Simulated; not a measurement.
Zinc-blende MgTe (metastable phase): PBE at its full settings (plane-wave cutoff 520 eV, 10×10×10 k mesh, Fermi–Dirac smearing 0.01 eV, scalar-relativistic PAW data made under PBE) and at cheaper ones, in a cell of 2 atoms with Γ-centred meshes.

```tsv
level and setting	lattice parameter a (Å)	bulk modulus (GPa)
PBE	6.509	33.9
PBE (2×2×2 k mesh)	6.674	30.0
PBE (4×4×4 k mesh)	6.516	33.9
PBE (6×6×6 k mesh)	6.509	33.9
PBE (Fermi-Dirac smearing of 0.3 eV)	6.510	33.7
```

Largest shifts from the full settings: lattice constant a +2.53 % (PBE (2×2×2 k mesh)), against a difference of +1.39 % of the full result from the reference 6.42 ± 0.005 Å (measured, room temperature, not corrected to a static lattice, from epitaxial CdTe/MgTe superlattices; as tabulated in Lucero et al. (2012), arXiv:1111.4515); bulk modulus -11.5 % (PBE (2×2×2 k mesh)).

The program's density-functional and Hartree–Fock values are scalar-relativistic unless marked +SOC, with PAW data made under PBE.

Run with cheap settings on purpose, which may leave them unconverged: PBE (2×2×2 k mesh), PBE (4×4×4 k mesh), PBE (6×6×6 k mesh), PBE (Fermi-Dirac smearing of 0.3 eV).

The program is a code for electronic structure.
